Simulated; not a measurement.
# C4H3Cl: single points with varied inputs

How do the results and run time of C4H3Cl respond when the settings are drawn wide?

Program: an electronic-structure code, Gaussian basis. Level of theory: the settings change from run to run. These are calculated values, not measurements.

### Step 1. The geometry

The geometry comes from an earlier relaxation with PBE0-D4 in a triple-zeta def2 set; it is a stationary point, not always the lowest conformer.

SMILES `C=C1C=C1Cl`, 8 atoms, charge 0, spin multiplicity 1.

Atoms are counted from 1 here; the program's logs count them from 0.

Bond lengths: C1–C2 1.323 Å, C1–H6 1.082 Å, C1–H7 1.082 Å, C2–C3 1.449 Å, C2–C4 1.424 Å, C3–C4 1.311 Å, C3–H8 1.077 Å, C4–Cl5 1.672 Å. Angles: C2–C1–H6 120.9°, C2–C1–H7 120.5°, H6–C1–H7 118.6°, C1–C2–C3 152.4°, C1–C2–C4 153.2°, C3–C2–C4 54.3°, C2–C3–C4 61.9°, C2–C3–H8 148.6°, C4–C3–H8 149.5°, C2–C4–C3 63.8°, C2–C4–Cl5 148.3°, C3–C4–Cl5 147.9°.

### Step 2. SPW92/def2-TZVP

File in.yaml:

```yaml
crystal:
  periodic: [false, false, false]
  atoms:
    - {symbol: C, position_ang: [0.041345, 1.499761, 0.020843]}
    - {symbol: C, position_ang: [-0.032373, 0.179708, -0.015350]}
    - {symbol: C, position_ang: [-0.753505, -1.061445, -0.210405]}
    - {symbol: C, position_ang: [0.518045, -1.128596, 0.102969]}
    - {symbol: Cl, position_ang: [1.850269, -2.089004, 0.419224]}
    - {symbol: H, position_ang: [-0.827397, 2.110374, -0.185455]}
    - {symbol: H, position_ang: [0.974905, 1.991860, 0.258296]}
    - {symbol: H, position_ang: [-1.679190, -1.559857, -0.445922]}
basis:
  gaussian: {orbitals: def2-TZVP}
hamiltonian: {xc: {name: SPW92}}
```

Launch:

```console
dft run in.yaml --threads 2 --pin off --events-out ev --progress --plain --max-ram 4352MiB
```

Output:

```text
Functional definition: SPW92
  name "SPW92"
  cite "Dirac, Proc. Camb. Phil. Soc. 26, 376 (1930) doi:10.1017/S0305004100016108"
  cite "Slater, Phys. Rev. 81, 385 (1951) doi:10.1103/PhysRev.81.385"
  cite "Perdew & Wang, Phys. Rev. B 45, 13244 (1992) doi:10.1103/PhysRevB.45.13244"
  exchange = slater_x
  correlation = pw_c
1108 factors; their error is unknown
mean field evaluation 1: about -16621.5823 eV, gradient 8.3e1 eV
mean field evaluation 2: about -16520.7457 eV, gradient 1.9e2 eV
mean field evaluation 4: about -16636.2235 eV, gradient 3.4e1 eV
mean field evaluation 8: about -16638.8024 eV, gradient 3.2e-1 eV
mean field evaluation 16: about -16638.7772 eV, gradient 1.0e-3 eV
mean field -16638.77715908 eV, -611.4637824281 hartree, gradient 7.7e-5 eV, S^2 0.000000; 0 other end points of the search recorded, 0 dependent functions left out
reference -16638.77719442 eV, -611.4637837266 hartree; 22, 22 occupied and 157, 157 virtual orbitals, 1108 factors
Total energy: -16638.77719442 eV, -611.4637837266 hartree
```

Run time: 1.2 s. Hardware: 2 threads of Arm Neoverse V1, shared host.

### Step 3. rPW86-PBE/x2c-TZVPPall

Set apart from the defaults: high accuracy.

in.yaml, as its differences from that of step 2:

```diff
@@ -12,3 +12,5 @@
 basis:
-  gaussian: {orbitals: def2-TZVP}
-hamiltonian: {xc: {name: SPW92}}
+  gaussian: {orbitals: x2c-TZVPPall}
+hamiltonian: {xc: {name: rPW86-PBE}}
+accuracy: high
+output: {forces: true}
```

Launched as before.

Output (excerpt; [...] marks lines left out):

```text
Functional definition: rPW86-PBE
  name "rPW86-PBE"
  cite "Murray, Lee & Langreth, J. Chem. Theory Comput. 5, 2754 (2009) doi:10.1021/ct900365q"
  cite "Perdew, Burke & Ernzerhof, Phys. Rev. Lett. 77, 3865 (1996) doi:10.1103/PhysRevLett.77.3865"
  parent pbe
[...]
3443 factors; integrals over basis functions are off by at most 1.3e-8 eV
[...]
mean field -16778.74040541 eV, -616.6073368599 hartree, gradient 2.8e-8 eV, S^2 0.000000; 0 other end points of the search recorded, 0 dependent functions left out
[...]
reference -16778.74041806 eV, -616.6073373249 hartree; 22, 22 occupied and 186, 186 virtual orbitals, 3443 factors
Total energy: -16778.74041806 eV, -616.6073373249 hartree
Relativity: scalar
Atom 0 at     0.041345     1.499761     0.020843 Å, force     0.011511     0.382108     0.008198 eV/Å
Atom 1 at    -0.032373     0.179708    -0.015350 Å, force     0.017321     0.120908     0.006189 eV/Å
Atom 2 at    -0.753505    -1.061445    -0.210405 Å, force    -0.652640    -0.250385    -0.164646 eV/Å
Atom 3 at     0.518045    -1.128596     0.102969 Å, force     0.207170    -0.023006     0.050625 eV/Å
Atom 4 at     1.850269    -2.089004     0.419224 Å, force     0.503177    -0.368052     0.119396 eV/Å
Atom 5 at    -0.827397     2.110374    -0.185455 Å, force    -0.068004     0.098795    -0.015657 eV/Å
Atom 6 at     0.974905     1.991860     0.258296 Å, force     0.077145     0.085988     0.020190 eV/Å
Atom 7 at    -1.679190    -1.559857    -0.445922 Å, force    -0.095680    -0.046356    -0.024294 eV/Å
Dipole moment:    -0.141837    -0.295780    -0.039035 e Å
```

It took 28 s on 2 threads of Arm Neoverse V1, shared host; peak memory 1.1 GiB.

Largest force 0.718 eV/Å, dipole 1.59 D.

### Step 4. SPW92/aug-cc-pVTZ

Set apart from the defaults: unrestricted orbitals.

in.yaml, as its differences from that of step 3:

```diff
@@ -12,5 +12,4 @@
 basis:
-  gaussian: {orbitals: x2c-TZVPPall}
-hamiltonian: {xc: {name: rPW86-PBE}}
-accuracy: high
-output: {forces: true}
+  gaussian: {orbitals: aug-cc-pVTZ}
+magnetization: {spin_polarized: true, initial_magnetization: 0}
+hamiltonian: {xc: {name: SPW92}}
```

Launched as before.

Output:

```text
Functional definition: SPW92
  name "SPW92"
  cite "Dirac, Proc. Camb. Phil. Soc. 26, 376 (1930) doi:10.1017/S0305004100016108"
  cite "Slater, Phys. Rev. 81, 385 (1951) doi:10.1103/PhysRev.81.385"
  cite "Perdew & Wang, Phys. Rev. B 45, 13244 (1992) doi:10.1103/PhysRevB.45.13244"
  exchange = slater_x
  correlation = pw_c
1324 factors; their error is unknown
mean field evaluation 1: about -16617.6889 eV, gradient 6.6e1 eV
mean field evaluation 2: about -16441.2347 eV, gradient 1.7e2 eV
mean field evaluation 4: about -16633.8487 eV, gradient 3.4e1 eV
mean field evaluation 8: about -16638.9981 eV, gradient 2.2e-1 eV
mean field evaluation 16: about -16638.9597 eV, gradient 4.3e-3 eV
mean field -16638.95970478 eV, -611.4704908587 hartree, gradient 1.4e-5 eV, S^2 0.000000; 0 other end points of the search recorded, 0 dependent functions left out
reference -16638.95977474 eV, -611.4704934298 hartree; 22, 22 occupied and 281, 281 virtual orbitals, 1324 factors
Total energy: -16638.95977474 eV, -611.4704934298 hartree
```

Wall time 4.8 s (2 threads of Arm Neoverse V1, shared host); peak memory 0.52 GiB.

⟨S²⟩ 0.000.

### Step 5. RPBE/aug-cc-pVDZ

Options: D3(BJ) with three-body dispersion, high accuracy.

in.yaml, as its differences from that of step 4:

```diff
@@ -12,4 +12,5 @@
 basis:
-  gaussian: {orbitals: aug-cc-pVTZ}
-magnetization: {spin_polarized: true, initial_magnetization: 0}
-hamiltonian: {xc: {name: SPW92}}
+  gaussian: {orbitals: aug-cc-pVDZ}
+hamiltonian: {xc: {name: RPBE}, dispersion: d3bjatm}
+accuracy: high
+output: {forces: true}
```

Launched as before.

Output (excerpt; [...] marks lines left out):

```text
Functional definition: RPBE
  name "RPBE"
  cite "Hammer, Hansen & Nørskov, Phys. Rev. B 59, 7413 (1999) doi:10.1103/PhysRevB.59.7413"
  cite "Perdew, Burke & Ernzerhof, Phys. Rev. Lett. 77, 3865 (1996) doi:10.1103/PhysRevLett.77.3865"
[...]
2750 factors; integrals over basis functions are off by at most 3.4e-9 eV
[...]
mean field -16716.02827197 eV, -614.3027084642 hartree, gradient 1.7e-8 eV, S^2 0.000000; 0 other end points of the search recorded, 0 dependent functions left out
[...]
reference -16716.02827961 eV, -614.3027087448 hartree; 22, 22 occupied and 124, 124 virtual orbitals, 2750 factors
Total energy: -16716.97714987 eV, -614.3375790837 hartree
Atom 0 at     0.041345     1.499761     0.020843 Å, force     0.035417     0.740703     0.018964 eV/Å
Atom 1 at    -0.032373     0.179708    -0.015350 Å, force     0.070351     0.102981     0.018974 eV/Å
Atom 2 at    -0.753505    -1.061445    -0.210405 Å, force    -1.400446    -0.430827    -0.351941 eV/Å
Atom 3 at     0.518045    -1.128596     0.102969 Å, force     0.967741    -0.210519     0.236094 eV/Å
Atom 4 at     1.850269    -2.089004     0.419224 Å, force     0.735227    -0.529098     0.174563 eV/Å
Atom 5 at    -0.827397     2.110374    -0.185455 Å, force    -0.392480     0.305416    -0.093003 eV/Å
Atom 6 at     0.974905     1.991860     0.258296 Å, force     0.423071     0.244092     0.107843 eV/Å
Atom 7 at    -1.679190    -1.559857    -0.445922 Å, force    -0.438882    -0.222747    -0.111495 eV/Å
Dipole moment:    -0.165093    -0.280804    -0.044580 e Å
```

It took 11 s on 2 threads of Arm Neoverse V1, shared host; peak memory 0.52 GiB.

Largest force 1.507 eV/Å, dipole 1.58 D.

### Step 6. PBE/def2-SVPD

This run has coordinates scaled by 0.92, finite nuclei, D4 dispersion.

File in.yaml:

```yaml
crystal:
  periodic: [false, false, false]
  atoms:
    - {symbol: C, position_ang: [0.038038, 1.379780, 0.019175]}
    - {symbol: C, position_ang: [-0.029783, 0.165331, -0.014122]}
    - {symbol: C, position_ang: [-0.693225, -0.976530, -0.193572]}
    - {symbol: C, position_ang: [0.476602, -1.038308, 0.094731]}
    - {symbol: Cl, position_ang: [1.702248, -1.921884, 0.385686]}
    - {symbol: H, position_ang: [-0.761205, 1.941544, -0.170619]}
    - {symbol: H, position_ang: [0.896913, 1.832511, 0.237632]}
    - {symbol: H, position_ang: [-1.544855, -1.435068, -0.410248]}
basis:
  gaussian: {orbitals: def2-SVPD, nuclear_model: gaussian}
hamiltonian: {xc: {name: PBE}, dispersion: d4}
```

The command is unchanged.

Output:

```text
Functional definition: PBE
  name "PBE"
  cite "Perdew, Burke & Ernzerhof, Phys. Rev. Lett. 77, 3865 (1996) doi:10.1103/PhysRevLett.77.3865"
  parent pbe
  parameter kappa = 0.804
  parameter beta = 0.06672455060314922
  exchange = pbe_x(kappa = kappa, mu = beta*pi^2/3)
  correlation = pbe_c(beta = beta)
1144 factors; their error is unknown
mean field evaluation 1: about -16680.8595 eV, gradient 7.7e1 eV
mean field evaluation 2: about -16597.1351 eV, gradient 1.7e2 eV
mean field evaluation 4: about -16695.5442 eV, gradient 1.5e1 eV
mean field evaluation 8: about -16696.0882 eV, gradient 1.4e-1 eV
mean field evaluation 16: about -16696.0302 eV, gradient 4.7e-4 eV
mean field -16696.03019069 eV, -613.5677925321 hartree, gradient 4.0e-5 eV, S^2 0.000000; 0 other end points of the search recorded, 0 dependent functions left out
reference -16696.03023423 eV, -613.5677941322 hartree; 22, 22 occupied and 109, 109 virtual orbitals, 1144 factors
Total energy: -16696.21612440 eV, -613.5746254701 hartree
```

Run time: 1.8 s. Hardware: 2 threads of Arm Neoverse V1, shared host.

### Step 7. wB97X/cc-pVTZ

This run has unrestricted orbitals, high accuracy.

File in.yaml:

```yaml
crystal:
  periodic: [false, false, false]
  atoms:
    - {symbol: C, position_ang: [0.041345, 1.499761, 0.020843]}
    - {symbol: C, position_ang: [-0.032373, 0.179708, -0.015350]}
    - {symbol: C, position_ang: [-0.753505, -1.061445, -0.210405]}
    - {symbol: C, position_ang: [0.518045, -1.128596, 0.102969]}
    - {symbol: Cl, position_ang: [1.850269, -2.089004, 0.419224]}
    - {symbol: H, position_ang: [-0.827397, 2.110374, -0.185455]}
    - {symbol: H, position_ang: [0.974905, 1.991860, 0.258296]}
    - {symbol: H, position_ang: [-1.679190, -1.559857, -0.445922]}
basis:
  gaussian: {orbitals: cc-pVTZ}
magnetization: {spin_polarized: true, initial_magnetization: 0}
hamiltonian: {xc: {name: wB97X}}
accuracy: high
```

Launched as before.

Output (excerpt; [...] marks lines left out):

```text
Functional definition: wB97X
  name "wB97X"
  cite "Chai & Head-Gordon, J. Chem. Phys. 128, 084106 (2008) doi:10.1063/1.2834918"
  cite "Becke, J. Chem. Phys. 107, 8554 (1997) doi:10.1063/1.475007"
[...]
  # The coefficients of nought are those of the uniform gas.
[...]
      + exact_x_lr(omega)
[...]
      + integral(e_c_pw_opposite_spin*poly(b97_u_opposite, 1, cos1, cos2, cos3, cos4))
3316 factors; integrals over basis functions are off by at most 3.9e-9 eV
424 factors; integrals over basis functions are off by at most 1.8e-9 eV
[...]
mean field -16716.69834935 eV, -614.3273333534 hartree, gradient 1.5e-8 eV, S^2 0.000000; 0 other end points of the search recorded, 0 dependent functions left out
reference -16716.69834639 eV, -614.3273332447 hartree; 22, 22 occupied and 174, 174 virtual orbitals, 3316 factors
Total energy: -16716.69834639 eV, -614.3273332447 hartree
```

It took 60 s on 2 threads of Arm Neoverse V1, shared host; peak memory 1.7 GiB.

⟨S²⟩ 0.000.

### Step 8. B97/def2-TZVP

This run has density fitting with cc-pVTZ-jkfit, the search for lower states set to off.

in.yaml, as its differences from that of step 7:

```diff
@@ -12,5 +12,5 @@
 basis:
-  gaussian: {orbitals: cc-pVTZ}
-magnetization: {spin_polarized: true, initial_magnetization: 0}
-hamiltonian: {xc: {name: wB97X}}
-accuracy: high
+  gaussian: {orbitals: def2-TZVP, fitting: {mean_field: cc-pVTZ-jkfit}}
+hamiltonian: {xc: {name: B97}}
+scf: {lower_state_search: off}
+output: {forces: true}
```

The command is unchanged.

Output (excerpt; [...] marks lines left out):

```text
Functional definition: B97
  name "B97"
  cite "Becke, J. Chem. Phys. 107, 8554 (1997) doi:10.1063/1.475007"
[...]
      + integral(e_c_pw_opposite_spin*poly(b97_u_opposite, cos0, cos1, cos2))
[...]
527 factors; integrals over basis functions are off by at most 3.9e-1 eV
[...]
mean field -16714.80393612 eV, -614.2577149513 hartree, gradient 8.5e-6 eV, S^2 0.000000; 0 other end points of the search recorded, 0 dependent functions left out
[...]
reference -16714.80395930 eV, -614.2577158033 hartree; 22, 22 occupied and 157, 157 virtual orbitals, 527 factors
Total energy: -16714.80395930 eV, -614.2577158033 hartree
Atom 0 at     0.041345     1.499761     0.020843 Å, force     0.017304     0.285727     0.008330 eV/Å
Atom 1 at    -0.032373     0.179708    -0.015350 Å, force     0.023633     0.458731     0.012354 eV/Å
Atom 2 at    -0.753505    -1.061445    -0.210405 Å, force    -0.532821    -0.354444    -0.136431 eV/Å
Atom 3 at     0.518045    -1.128596     0.102969 Å, force     0.118394    -0.150522     0.026943 eV/Å
Atom 4 at     1.850269    -2.089004     0.419224 Å, force     0.387386    -0.292428     0.091802 eV/Å
Atom 5 at    -0.827397     2.110374    -0.185455 Å, force    -0.025677     0.038860    -0.006027 eV/Å
Atom 6 at     0.974905     1.991860     0.258296 Å, force     0.029955     0.036741     0.007852 eV/Å
Atom 7 at    -1.679190    -1.559857    -0.445922 Å, force    -0.018173    -0.022664    -0.004823 eV/Å
Dipole moment:    -0.167313    -0.292536    -0.045286 e Å
Checks for a lower state left out: stability, starts, cluster_reference, orbital_swaps, neighbouring_geometries, increment
```

It took 3.4 s on 2 threads of Arm Neoverse V1, shared host.

Largest force 0.654 eV/Å, dipole 1.63 D.

### Step 9. PBE0/cc-pVTZ-DK

Set apart from the defaults: charge -1, multiplicity 2, restricted open-shell orbitals, finite nuclei, high accuracy.

in.yaml, as its differences from that of step 8:

```diff
@@ -12,5 +12,6 @@
 basis:
-  gaussian: {orbitals: def2-TZVP, fitting: {mean_field: cc-pVTZ-jkfit}}
-hamiltonian: {xc: {name: B97}}
-scf: {lower_state_search: off}
-output: {forces: true}
+  gaussian: {orbitals: cc-pVTZ-DK, nuclear_model: gaussian}
+total_charge: -1
+magnetization: {spin_polarized: false, initial_magnetization: 1}
+hamiltonian: {xc: {name: PBE0}}
+accuracy: high
```

Launched as before.

Output (excerpt; [...] marks lines left out):

```text
Functional definition: PBE0
  name "PBE0"
  cite "Adamo & Barone, J. Chem. Phys. 110, 6158 (1999) doi:10.1063/1.478522"
  cite "Perdew, Burke & Ernzerhof, Phys. Rev. Lett. 77, 3865 (1996) doi:10.1103/PhysRevLett.77.3865"
  parent pbe
[...]
3316 factors; integrals over basis functions are off by at most 4.0e-9 eV
[...]
mean field -16747.70217013 eV, -615.4667027520 hartree, gradient 2.9e-8 eV, S^2 0.750000; 4 other end points of the search recorded, 0 dependent functions left out
reference -16747.70217272 eV, -615.4667028472 hartree; 23, 22 occupied and 173, 174 virtual orbitals, 3316 factors
Total energy: -16747.70217272 eV, -615.4667028472 hartree
Relativity: scalar
```

Wall time 29 s (2 threads of Arm Neoverse V1, shared host); peak memory 1.1 GiB.

### Step 10. PBE0/aug-cc-pVTZ

Options: D3(BJ) dispersion, high accuracy.

in.yaml, as its differences from that of step 9:

```diff
@@ -12,6 +12,5 @@
 basis:
-  gaussian: {orbitals: cc-pVTZ-DK, nuclear_model: gaussian}
-total_charge: -1
-magnetization: {spin_polarized: false, initial_magnetization: 1}
-hamiltonian: {xc: {name: PBE0}}
+  gaussian: {orbitals: aug-cc-pVTZ}
+hamiltonian: {xc: {name: PBE0}, dispersion: d3bj}
 accuracy: high
+output: {forces: true}
```

The command is unchanged.

Output (excerpt; [...] marks lines left out):

```text
Functional definition: PBE0
  name "PBE0"
  cite "Adamo & Barone, J. Chem. Phys. 110, 6158 (1999) doi:10.1063/1.478522"
  cite "Perdew, Burke & Ernzerhof, Phys. Rev. Lett. 77, 3865 (1996) doi:10.1103/PhysRevLett.77.3865"
  parent pbe
[...]
4375 factors; integrals over basis functions are off by at most 3.5e-9 eV
[...]
mean field -16708.87146734 eV, -614.0397007448 hartree, gradient 5.0e-8 eV, S^2 0.000000; 0 other end points of the search recorded, 0 dependent functions left out
[...]
reference -16708.87147228 eV, -614.0397009266 hartree; 22, 22 occupied and 281, 281 virtual orbitals, 4375 factors
Total energy: -16709.02381619 eV, -614.0452994617 hartree
Atom 0 at     0.041345     1.499761     0.020843 Å, force     0.002035     0.037119     0.001181 eV/Å
Atom 1 at    -0.032373     0.179708    -0.015350 Å, force     0.009190    -0.012190     0.002433 eV/Å
Atom 2 at    -0.753505    -1.061445    -0.210405 Å, force    -0.021474    -0.024013    -0.005564 eV/Å
Atom 3 at     0.518045    -1.128596     0.102969 Å, force    -0.129349     0.103644    -0.030853 eV/Å
Atom 4 at     1.850269    -2.089004     0.419224 Å, force     0.118225    -0.085367     0.028084 eV/Å
Atom 5 at    -0.827397     2.110374    -0.185455 Å, force     0.017320    -0.017651     0.003823 eV/Å
Atom 6 at     0.974905     1.991860     0.258296 Å, force    -0.018690    -0.016052    -0.004894 eV/Å
Atom 7 at    -1.679190    -1.559857    -0.445922 Å, force     0.022743     0.014510     0.005791 eV/Å
Dipole moment:    -0.179508    -0.287509    -0.048233 e Å
```

Wall time 56 s (2 threads of Arm Neoverse V1, shared host); peak memory 2.7 GiB.

Largest force 0.169 eV/Å, dipole 1.64 D.

### Step 11. The runs in one table

```csv
level,charge,multiplicity,geometry,functions,energy (eV),time
SPW92/def2-TZVP,0,1,relaxed,179,-16638.777,1.2 s
rPW86-PBE/x2c-TZVPPall,0,1,relaxed,208,-16778.740,28 s
SPW92/aug-cc-pVTZ,0,1,relaxed,303,-16638.960,4.8 s
RPBE/aug-cc-pVDZ,0,1,relaxed,146,-16716.977,11 s
PBE/def2-SVPD,0,1,scaled,131,-16696.216,1.8 s
wB97X/cc-pVTZ,0,1,relaxed,196,-16716.698,60 s
B97/def2-TZVP,0,1,relaxed,179,-16714.804,3.4 s
PBE0/cc-pVTZ-DK,-1,2,relaxed,196,-16747.702,29 s
PBE0/aug-cc-pVTZ,0,1,relaxed,303,-16709.024,56 s
```

### Step 12. What came out

```
                                         quantity                   value
                                             runs                       9
                                         quickest  SPW92/def2-TZVP, 1.2 s
                                          slowest     wB97X/cc-pVTZ, 60 s
spread of total energies, same state and geometry                140.0 eV
                  dipole, same state and geometry          1.58 to 1.64 D
```

What this shows: wB97X/cc-pVTZ took 48 times as long as SPW92/def2-TZVP. The jobs differ in tasks and options as well as level. The totals spread over 140 eV; they can't be compared across methods or bases. Some of these runs are scalar-relativistic and others not, which shifts the totals of all-electron atoms past neon by eV; core potentials, where a basis has them, take the core out of the total altogether. At the PBE0-D4/def2-TZVP geometry and in the same state, runs without warnings or point charges leave forces up to 1.51 eV/Å (RPBE/aug-cc-pVDZ). At that geometry and state the dipole changes by 4 % between the lowest and highest value.
